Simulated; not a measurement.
Data sheet: Bi2Se3 (DFT)

Bi₂Se₃:
```yaml
crystal:
  lattice:
    - [2.07460, 1.19777, 9.82356]
    - [-2.07460, 1.19777, 9.82356]
    - [0.00000, -2.39554, 9.82356]
  atoms:
    - { symbol: Bi, position: [0.39900, 0.39900, 0.39900] }
    - { symbol: Bi, position: [0.60100, 0.60100, 0.60100] }
    - { symbol: Se, position: [0.00000, 0.00000, 0.00000] }
    - { symbol: Se, position: [0.21510, 0.21510, 0.21510] }
    - { symbol: Se, position: [0.78490, 0.78490, 0.78490] }
```

Space group R-3m (No. 166); conventional cell a = 4.149 Å, b = 4.149 Å, c = 29.471 Å, α = 90.00°, β = 90.00°, γ = 120.00°.

Method: the unnamed program at the r²SCAN+D4 level (PAW). Structure relaxed to zero pressure with the same functional. Other levels are named where they apply.

### Cell and energy

| Item | Result |
|---|---|
| Volume per atom | 29.29 Å³ |
| Density | 7.42 g/cm³ |
| Formation energy from the elements (no fitted shifts) | -42 kJ/mol of atoms |

### Electronic structure

| Property | Result |
|---|---|
| Band gap | 0.68 eV (direct) |
| Valence-band maximum | at Γ |
| Conduction-band minimum | at Γ |
| Electron effective mass | 0.11, 0.11, 0.56 mₑ (principal values) |
| Hole effective mass | 0.30, 0.30, 0.45 mₑ (principal values) |
| HSE06 gap on the r²SCAN+D4 cell | 0.86 eV |
| Gap with spin–orbit coupling | 0.03 eV |

### Mechanics

| Item | Result |
|---|---|
| Bulk modulus (Birch–Murnaghan fit) | 256 kbar |
| Pressure derivative B′ | 13.4 |
| Elastic constants (relaxed ions, GPa) | C11 = 83.4, C12 = 23.8, C13 = 17.1, C14 = -8.2, C33 = 31.6, C44 = 16.1 |
| Mechanical stability | stable (all eigenvalues of C positive) |
| Hill bulk and shear moduli | 31.2 and 19.3 GPa |
| Young's modulus | 48.0 GPa |
| Poisson's ratio | 0.24 |
| Debye temperature from the elastic constants | 173 K |

### Charges

| Quantity | Value |
|---|---|
| Bader charges | Bi +1.11, Se -0.91 to -0.66 e |

Measured values beside these (the calculation is for a static lattice, so differences also hold thermal and zero-point effects unless the basis says static lattice):

| quantity | measured | r²SCAN+D4 | basis and source |
|---|---|---|---|
| gap (eV) | 0.30 | 0.68 (0.03 with spin–orbit coupling); HSE06 0.86 | temperature not stated; as given in Sudong Park, Byungki Ryu, Journal of the Korean Physical Society (2016), arXiv:1610.06451 |
| a (Å) | 4.143 | 4.149 | temperature not stated; as given in Xin Luo, Michael B. Sullivan, Su Ying Quek, Physical Review B (2012), arXiv:1308.1523 |
| c (Å) | 28.636 | 29.471 | temperature not stated; as given in Xin Luo, Michael B. Sullivan, Su Ying Quek, Physical Review B (2012), arXiv:1308.1523 |
| ΔH_f (eV/atom) | -0.29 | -0.44 | room temperature; 298 K; as given in Amanda Wang, Ryan Kingsbury, Matthew McDermott et al., Scientific Reports (2021), doi:10.1038/s41598-021-94550-5 |

The r²SCAN+D4 relaxation kept the symmetry of its start. The references are the lowest solids computed at this level, not always the standard phases. Spin–orbit coupling is left out wherever it is not named.

Potentials: the earlier of the program's two PAW sets. The files were generated under PBE; for other functionals the program regenerates the frozen cores, and for LDA and PBEsol the local potential too.
